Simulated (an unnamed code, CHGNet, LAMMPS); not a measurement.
# A-type hexagonal La2O3, equilibrium lattice constant a

Reference value: 3.934 Å (measured, 300 K, not corrected to a static lattice, our sources range from 3.934 to 3.940; as tabulated in Santana et al. (2016), arXiv:1608.06321).

```tsv
level (code)	value (Å)	difference (%)
ionic model lewis1985a (rigid ions, LAMMPS)	3.892	-1.07
CHGNet-r²SCAN	3.930	-0.10
LDA (unnamed code)	3.883	-1.30
PBE (unnamed code)	3.941	+0.18
PBEsol+SOC (unnamed code)	3.906	-0.71
revPBE (unnamed code)	3.957	+0.58
PBE-D3(BJ) (unnamed code)	3.923	-0.28
rVV10 (unnamed code)	3.960	+0.66
r²SCAN (unnamed code)	3.935	+0.03
r²SCAN+rVV10 (unnamed code)	3.928	-0.15
HSE06 (unnamed code)	3.919	-0.38
PBE0 (unnamed code)	3.920	-0.36
```

The reference is not for a static lattice or low temperature, so close values are not ranked against it.

The measured value isn't corrected to a static lattice, so vibrations enter the comparison.  Cutoffs and k meshes differ between the levels. The unnamed code's density-functional and Hartree–Fock values are scalar-relativistic unless marked +SOC, with PAW data made under PBE.

Empirical potentials (ionic model lewis1985a) are fitted to chosen data: where that held the value shown, agreement is built in, and what lay outside the fit can be far off. Machine-learned potentials (CHGNet-r²SCAN) are trained on DFT data: a solid inside that data is no test of them.

Differences are worked out from the printed values.

The unnamed code is an electronic-structure program.
